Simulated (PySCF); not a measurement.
## Working out the ionisation energy of Al

Al [Ne] 3s2 3p1 (2P) → Al⁺ [Ne] 3s2 (1S). All numbers are calculated (PySCF 2.14, scalar relativity by spin-free X2C-1e, in dyall-acv3z (19s12p6d4f, 113 functions)). Frozen: [Ne]; the 22 highest virtual orbitals dropped. Energies in hartree (1 hartree = 27.21139 eV):

```csv
part,Al (lower),Al⁺ (upper)
UHF,-242.317423,-242.111640
CCSD correlation,-0.051806,-0.040122
(T),-0.001236,0.000000
```

Task: What does Hartree-Fock give?

Result: (-242.111640) − (-242.317423) = 0.205783 hartree = 5.600 eV.

Task: What do CCSD and CCSD(T) give?

Result: The CCSD correlation energies differ by 0.011684 hartree = 0.318 eV and the triples by 0.001236 hartree = 0.034 eV, so CCSD gives 5.918 eV and CCSD(T) 5.952 eV.

Measured between the centres of the two terms (NIST): 5.977 eV, so CCSD(T) (valence) is off by -0.025 eV.

What remains against the reference includes basis incompleteness, the frozen core and higher excitations.
